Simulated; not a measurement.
# AlSiH5 (singlet): PBE, r2SCAN, PBE0, B3LYP, r2SCANh over a scan of the distance Al1–H4 along a hydrogen transfer, cc-pVTZ, part 2 of 3

Gaussian basis; cc-pVTZ, all electrons in the functionals. Earlier steps stand in the parts before.

### 11 r2SCAN, 2.391 Å

in.yaml

```yaml
crystal:
  periodic: [false, false, false]
  atoms:
    - {symbol: Al, position_ang: [-1.952593, 0.029322, 0.000000]}
    - {symbol: H, position_ang: [-2.745517, 1.402706, 0.000000]}
    - {symbol: H, position_ang: [-2.745517, -1.344062, 0.000000]}
    - {symbol: H, position_ang: [0.438407, 0.029322, 0.000000]}
    - {symbol: Si, position_ang: [1.878407, 0.029322, 0.000000]}
    - {symbol: H, position_ang: [2.490587, -0.844962, 1.090012]}
    - {symbol: H, position_ang: [2.490587, -0.844962, -1.090012]}
basis:
  gaussian: {orbitals: cc-pVTZ}
magnetization: {spin_polarized: true, initial_magnetization: 0}
hamiltonian: {xc: {name: r2SCAN}}
output: {forces: true}
```

Started as:

```bash
> dft run in.yaml --threads 2 --pin off --events-out ev --progress --plain --max-ram 15360MiB --backend cuda --devices 0, --max-vram 18GiB
```

Output:

```text
Functional definition: r2SCAN
  name "r2SCAN"
  cite "Furness, Kaplan, Ning, Perdew & Sun, J. Phys. Chem. Lett. 11, 8208 (2020) doi:10.1021/acs.jpclett.0c02405"
  cite "Furness, Kaplan, Ning, Perdew & Sun, J. Phys. Chem. Lett. 11, 9248 (2020) doi:10.1021/acs.jpclett.0c03077"
  parent r2scan
  parameter k0 = 0.174
  parameter k1 = 0.065
  parameter a1 = 4.9479
  exchange = r2scan_x(k0 = k0, k1 = k1, a1 = a1)
  correlation = r2scan_c
848 factors; their error is unknown
mean field evaluation 1: about -14547.2271 eV, gradient 1.7e1 eV
mean field evaluation 2: about -14484.5219 eV, gradient 5.4e1 eV
mean field evaluation 4: about -14546.9071 eV, gradient 1.5e1 eV
mean field evaluation 8: about -14550.7175 eV, gradient 7.8e-1 eV
mean field evaluation 16: about -14550.6959 eV, gradient 2.2e-4 eV
mean field evaluation 32: about -14536.1289 eV, gradient 3.3e1 eV
mean field evaluation 64: about -14548.5316 eV, gradient 8.3e0 eV
mean field -14550.96522558 eV, -534.7381090416 hartree, gradient 4.4e-5 eV, S^2 0.735659; 5 other end points of the search recorded, 0 dependent functions left out
the calculation of the forces begins
reference -14550.96524445 eV, -534.7381097352 hartree; 16, 16 occupied and 122, 122 virtual orbitals, 848 factors
Total energy: -14550.96524445 eV, -534.7381097352 hartree
Atom 0 at    -1.952593     0.029322     0.000000 Å, force     0.182873    -0.284193     0.000000 eV/Å
Atom 1 at    -2.745517     1.402706     0.000000 Å, force    -0.018678     0.170410    -0.000000 eV/Å
Atom 2 at    -2.745517    -1.344062     0.000000 Å, force    -0.127338    -0.119162    -0.000000 eV/Å
Atom 3 at     0.438407     0.029322     0.000000 Å, force    -1.946088     0.227513     0.000000 eV/Å
Atom 4 at     1.878407     0.029322     0.000000 Å, force     2.926127    -0.834413     0.000000 eV/Å
Atom 5 at     2.490587    -0.844962     1.090012 Å, force    -0.508448     0.419922     0.188927 eV/Å
Atom 6 at     2.490587    -0.844962    -1.090012 Å, force    -0.508448     0.419922    -0.188927 eV/Å
Dipole moment:    -0.264715     0.096032    -0.000000 e Å
```

Run time: 12 s. Hardware: 1 × H100 (card shared with other runs) with 2 threads of AMD EPYC 7R13, shared host; peak host memory 0.82 GiB.

From the report: ⟨S²⟩ of the determinant 0.736 (pure singlet: 0.00). The determinant is far from a pure spin state, so its energy mixes those of several spin states (harmless only where they are near-degenerate, as at dissociation).

From 1.586 Å: +10.4 kcal/mol.

### 12 PBE0, 1.586 Å

in.yaml

```yaml
crystal:
  periodic: [false, false, false]
  atoms:
    - {symbol: Al, position_ang: [-1.939092, 0.029322, 0.000000]}
    - {symbol: H, position_ang: [-2.732015, 1.402706, 0.000000]}
    - {symbol: H, position_ang: [-2.732016, -1.344062, 0.000000]}
    - {symbol: H, position_ang: [-0.353244, 0.029322, 0.000000]}
    - {symbol: Si, position_ang: [1.891908, 0.029322, 0.000000]}
    - {symbol: H, position_ang: [2.504089, -0.844962, 1.090012]}
    - {symbol: H, position_ang: [2.504089, -0.844962, -1.090012]}
basis:
  gaussian: {orbitals: cc-pVTZ}
magnetization: {spin_polarized: true, initial_magnetization: 0}
hamiltonian: {xc: {name: PBE0}}
output: {orbitals: {seedname: orbitals}}
```

The command is unchanged.

Output, shortened:

```text
Functional definition: PBE0
  name "PBE0"
  cite "Adamo & Barone, J. Chem. Phys. 110, 6158 (1999) doi:10.1063/1.478522"
  cite "Perdew, Burke & Ernzerhof, Phys. Rev. Lett. 77, 3865 (1996) doi:10.1103/PhysRevLett.77.3865"
  parent pbe
[...]
869 factors; their error is unknown
[...]
mean field -14546.44662382 eV, -534.5720534899 hartree, gradient 5.3e-6 eV, S^2 0.000000; 1 other end points of the search recorded, 0 dependent functions left out
reference -14546.44665942 eV, -534.5720547981 hartree; 16, 16 occupied and 122, 122 virtual orbitals, 869 factors
Total energy: -14546.44665942 eV, -534.5720547981 hartree
```

Wall time 2.4 s (1 × H100 (card shared with other runs) with 2 threads of AMD EPYC 7R13, shared host); peak host memory 0.81 GiB.

From the report: ⟨S²⟩ of the determinant 0.000 (pure singlet: 0.00).

### 13 PBE0, 1.701 Å

in.yaml

```yaml
crystal:
  periodic: [false, false, false]
  atoms:
    - {symbol: Al, position_ang: [-1.941023, 0.029322, 0.000000]}
    - {symbol: H, position_ang: [-2.733946, 1.402706, 0.000000]}
    - {symbol: H, position_ang: [-2.733947, -1.344062, 0.000000]}
    - {symbol: H, position_ang: [-0.240023, 0.029322, 0.000000]}
    - {symbol: Si, position_ang: [1.889977, 0.029322, 0.000000]}
    - {symbol: H, position_ang: [2.502158, -0.844962, 1.090012]}
    - {symbol: H, position_ang: [2.502158, -0.844962, -1.090012]}
basis:
  gaussian: {orbitals: cc-pVTZ}
magnetization: {spin_polarized: true, initial_magnetization: 0}
hamiltonian: {xc: {name: PBE0}}
output: {forces: true, orbitals: {seedname: orbitals}}
```

Same command.

Output, shortened:

```text
Functional definition: PBE0
  name "PBE0"
  cite "Adamo & Barone, J. Chem. Phys. 110, 6158 (1999) doi:10.1063/1.478522"
  cite "Perdew, Burke & Ernzerhof, Phys. Rev. Lett. 77, 3865 (1996) doi:10.1103/PhysRevLett.77.3865"
  parent pbe
[...]
869 factors; their error is unknown
[...]
mean field -14546.44564921 eV, -534.5720176735 hartree, gradient 1.2e-5 eV, S^2 0.000000; 1 other end points of the search recorded, 0 dependent functions left out
[...]
Atom 3 at    -0.240023     0.029322     0.000000 Å, force    -0.439706    -0.217435    -0.000000 eV/Å
Atom 4 at     1.889977     0.029322     0.000000 Å, force     0.553714     0.934687    -0.000000 eV/Å
Atom 5 at     2.502158    -0.844962     1.090012 Å, force    -0.349069    -0.276262     0.113648 eV/Å
Atom 6 at     2.502158    -0.844962    -1.090012 Å, force    -0.349069    -0.276262    -0.113648 eV/Å
Dipole moment:    -0.424120    -0.012615     0.000000 e Å
```

It took 4.9 s on 1 × H100 (card shared with other runs) with 2 threads of AMD EPYC 7R13, shared host; peak host memory 0.81 GiB.

From the report: ⟨S²⟩ of the determinant 0.000 (pure singlet: 0.00).

From 1.586 Å: 0.0 kcal/mol.

### 14 PBE0, 1.931 Å

in.yaml

```yaml
crystal:
  periodic: [false, false, false]
  atoms:
    - {symbol: Al, position_ang: [-1.944879, 0.029322, 0.000000]}
    - {symbol: H, position_ang: [-2.737803, 1.402706, 0.000000]}
    - {symbol: H, position_ang: [-2.737803, -1.344062, 0.000000]}
    - {symbol: H, position_ang: [-0.013879, 0.029322, 0.000000]}
    - {symbol: Si, position_ang: [1.886121, 0.029322, 0.000000]}
    - {symbol: H, position_ang: [2.498301, -0.844962, 1.090012]}
    - {symbol: H, position_ang: [2.498301, -0.844962, -1.090012]}
basis:
  gaussian: {orbitals: cc-pVTZ}
magnetization: {spin_polarized: true, initial_magnetization: 0}
hamiltonian: {xc: {name: PBE0}}
output: {forces: true, orbitals: {seedname: orbitals}}
```

Launched as before.

Output, shortened:

```text
Functional definition: PBE0
  name "PBE0"
  cite "Adamo & Barone, J. Chem. Phys. 110, 6158 (1999) doi:10.1063/1.478522"
  cite "Perdew, Burke & Ernzerhof, Phys. Rev. Lett. 77, 3865 (1996) doi:10.1103/PhysRevLett.77.3865"
  parent pbe
[...]
869 factors; their error is unknown
[...]
mean field -14546.25474703 eV, -534.5650021477 hartree, gradient 1.4e-6 eV, S^2 0.000000; 1 other end points of the search recorded, 0 dependent functions left out
[...]
Atom 3 at    -0.013879     0.029322     0.000000 Å, force    -1.008680    -0.150530    -0.000000 eV/Å
Atom 4 at     1.886121     0.029322     0.000000 Å, force     0.553501     0.858942    -0.000000 eV/Å
Atom 5 at     2.498301    -0.844962     1.090012 Å, force    -0.467756    -0.220029     0.138695 eV/Å
Atom 6 at     2.498301    -0.844962    -1.090012 Å, force    -0.467756    -0.220029    -0.138695 eV/Å
Dipole moment:    -0.578357     0.012403    -0.000000 e Å
```

Wall time 6 s (1 × H100 (card shared with other runs) with 2 threads of AMD EPYC 7R13, shared host); peak host memory 0.82 GiB.

From the report: ⟨S²⟩ of the determinant 0.000 (pure singlet: 0.00).

From 1.586 Å: +4.4 kcal/mol.

### 15 PBE0, 2.161 Å

in.yaml

```yaml
crystal:
  periodic: [false, false, false]
  atoms:
    - {symbol: Al, position_ang: [-1.948736, 0.029322, 0.000000]}
    - {symbol: H, position_ang: [-2.741660, 1.402706, 0.000000]}
    - {symbol: H, position_ang: [-2.741660, -1.344062, 0.000000]}
    - {symbol: H, position_ang: [0.212264, 0.029322, 0.000000]}
    - {symbol: Si, position_ang: [1.882264, 0.029322, 0.000000]}
    - {symbol: H, position_ang: [2.494444, -0.844962, 1.090012]}
    - {symbol: H, position_ang: [2.494444, -0.844962, -1.090012]}
basis:
  gaussian: {orbitals: cc-pVTZ}
magnetization: {spin_polarized: true, initial_magnetization: 0}
hamiltonian: {xc: {name: PBE0}}
output: {orbitals: {seedname: orbitals}}
```

Launched as before.

Output, shortened:

```text
Functional definition: PBE0
  name "PBE0"
  cite "Adamo & Barone, J. Chem. Phys. 110, 6158 (1999) doi:10.1063/1.478522"
  cite "Perdew, Burke & Ernzerhof, Phys. Rev. Lett. 77, 3865 (1996) doi:10.1103/PhysRevLett.77.3865"
  parent pbe
[...]
869 factors; their error is unknown
[...]
mean field -14546.06741773 eV, -534.5581179231 hartree, gradient 9.4e-6 eV, S^2 0.393704; 5 other end points of the search recorded, 0 dependent functions left out
reference -14546.06745412 eV, -534.5581192604 hartree; 16, 16 occupied and 122, 122 virtual orbitals, 869 factors
Total energy: -14546.06745412 eV, -534.5581192604 hartree
```

It took 12 s on 1 × H100 (card shared with other runs) with 2 threads of AMD EPYC 7R13, shared host; peak host memory 0.81 GiB.

From the report: ⟨S²⟩ of the determinant 0.394 (pure singlet: 0.00).

From 1.586 Å: +8.7 kcal/mol.

### 16 PBE0, 2.391 Å

in.yaml

```yaml
crystal:
  periodic: [false, false, false]
  atoms:
    - {symbol: Al, position_ang: [-1.952593, 0.029322, 0.000000]}
    - {symbol: H, position_ang: [-2.745517, 1.402706, 0.000000]}
    - {symbol: H, position_ang: [-2.745517, -1.344062, 0.000000]}
    - {symbol: H, position_ang: [0.438407, 0.029322, 0.000000]}
    - {symbol: Si, position_ang: [1.878407, 0.029322, 0.000000]}
    - {symbol: H, position_ang: [2.490587, -0.844962, 1.090012]}
    - {symbol: H, position_ang: [2.490587, -0.844962, -1.090012]}
basis:
  gaussian: {orbitals: cc-pVTZ}
magnetization: {spin_polarized: true, initial_magnetization: 0}
hamiltonian: {xc: {name: PBE0}}
output: {forces: true, orbitals: {seedname: orbitals}}
```

The command is unchanged.

Output, shortened:

```text
Functional definition: PBE0
  name "PBE0"
  cite "Adamo & Barone, J. Chem. Phys. 110, 6158 (1999) doi:10.1063/1.478522"
  cite "Perdew, Burke & Ernzerhof, Phys. Rev. Lett. 77, 3865 (1996) doi:10.1103/PhysRevLett.77.3865"
  parent pbe
[...]
869 factors; their error is unknown
[...]
mean field -14545.86016865 eV, -534.5505016598 hartree, gradient 1.2e-5 eV, S^2 0.738206; 4 other end points of the search recorded, 0 dependent functions left out
[...]
Atom 3 at     0.438407     0.029322     0.000000 Å, force    -1.958814     0.239377    -0.000000 eV/Å
Atom 4 at     1.878407     0.029322     0.000000 Å, force     2.900875    -0.874149     0.000000 eV/Å
Atom 5 at     2.490587    -0.844962     1.090012 Å, force    -0.490715     0.429226     0.203919 eV/Å
Atom 6 at     2.490587    -0.844962    -1.090012 Å, force    -0.490715     0.429226    -0.203919 eV/Å
Dipole moment:    -0.237783     0.098867    -0.000000 e Å
```

Run time: 11 s. Hardware: 1 × H100 (card shared with other runs) with 2 threads of AMD EPYC 7R13, shared host; peak host memory 0.81 GiB.

From the report: ⟨S²⟩ of the determinant 0.738 (pure singlet: 0.00). The determinant is far from a pure spin state, so its energy mixes those of several spin states (harmless only where they are near-degenerate, as at dissociation).

From 1.586 Å: +13.5 kcal/mol.

### 17 B3LYP, 1.586 Å

in.yaml

```yaml
crystal:
  periodic: [false, false, false]
  atoms:
    - {symbol: Al, position_ang: [-1.939092, 0.029322, 0.000000]}
    - {symbol: H, position_ang: [-2.732015, 1.402706, 0.000000]}
    - {symbol: H, position_ang: [-2.732016, -1.344062, 0.000000]}
    - {symbol: H, position_ang: [-0.353244, 0.029322, 0.000000]}
    - {symbol: Si, position_ang: [1.891908, 0.029322, 0.000000]}
    - {symbol: H, position_ang: [2.504089, -0.844962, 1.090012]}
    - {symbol: H, position_ang: [2.504089, -0.844962, -1.090012]}
basis:
  gaussian: {orbitals: cc-pVTZ}
magnetization: {spin_polarized: true, initial_magnetization: 0}
hamiltonian: {xc: {name: B3LYP}}
```

Same command.

Output, shortened:

```text
Functional definition: B3LYP
  name "B3LYP"
  cite "Stephens, Devlin, Chabalowski & Frisch, J. Phys. Chem. 98, 11623 (1994) doi:10.1021/j100096a001"
  cite "Becke, Phys. Rev. A 38, 3098 (1988) doi:10.1103/PhysRevA.38.3098"
  cite "Lee, Yang & Parr, Phys. Rev. B 37, 785 (1988) doi:10.1103/PhysRevB.37.785"
  cite "Vosko, Wilk & Nusair, Can. J. Phys. 58, 1200 (1980) doi:10.1139/p80-159"
[...]
869 factors; their error is unknown
[...]
mean field -14554.73668284 eV, -534.8767075396 hartree, gradient 1.3e-5 eV, S^2 0.000000; 1 other end points of the search recorded, 0 dependent functions left out
reference -14554.73696939 eV, -534.8767180699 hartree; 16, 16 occupied and 122, 122 virtual orbitals, 869 factors
Total energy: -14554.73696939 eV, -534.8767180699 hartree
```

Wall time 1.7 s (1 × H100 (card shared with other runs) with 2 threads of AMD EPYC 7R13, shared host); peak host memory 0.8 GiB.

From the report: ⟨S²⟩ of the determinant 0.000 (pure singlet: 0.00).

### 18 B3LYP, 1.701 Å

in.yaml

```yaml
crystal:
  periodic: [false, false, false]
  atoms:
    - {symbol: Al, position_ang: [-1.941023, 0.029322, 0.000000]}
    - {symbol: H, position_ang: [-2.733946, 1.402706, 0.000000]}
    - {symbol: H, position_ang: [-2.733947, -1.344062, 0.000000]}
    - {symbol: H, position_ang: [-0.240023, 0.029322, 0.000000]}
    - {symbol: Si, position_ang: [1.889977, 0.029322, 0.000000]}
    - {symbol: H, position_ang: [2.502158, -0.844962, 1.090012]}
    - {symbol: H, position_ang: [2.502158, -0.844962, -1.090012]}
basis:
  gaussian: {orbitals: cc-pVTZ}
magnetization: {spin_polarized: true, initial_magnetization: 0}
hamiltonian: {xc: {name: B3LYP}}
```

Launched as before.

Output, shortened:

```text
Functional definition: B3LYP
  name "B3LYP"
  cite "Stephens, Devlin, Chabalowski & Frisch, J. Phys. Chem. 98, 11623 (1994) doi:10.1021/j100096a001"
  cite "Becke, Phys. Rev. A 38, 3098 (1988) doi:10.1103/PhysRevA.38.3098"
  cite "Lee, Yang & Parr, Phys. Rev. B 37, 785 (1988) doi:10.1103/PhysRevB.37.785"
  cite "Vosko, Wilk & Nusair, Can. J. Phys. 58, 1200 (1980) doi:10.1139/p80-159"
[...]
869 factors; their error is unknown
[...]
mean field -14554.71599220 eV, -534.8759471726 hartree, gradient 1.7e-5 eV, S^2 0.000000; 1 other end points of the search recorded, 0 dependent functions left out
reference -14554.71627817 eV, -534.8759576817 hartree; 16, 16 occupied and 122, 122 virtual orbitals, 869 factors
Total energy: -14554.71627817 eV, -534.8759576817 hartree
```

Run time: 3.3 s. Hardware: 1 × H100 (card shared with other runs) with 2 threads of AMD EPYC 7R13, shared host; peak host memory 0.8 GiB.

From the report: ⟨S²⟩ of the determinant 0.000 (pure singlet: 0.00).

From 1.586 Å: +0.5 kcal/mol.

(Part 2 of 3 ends here.)
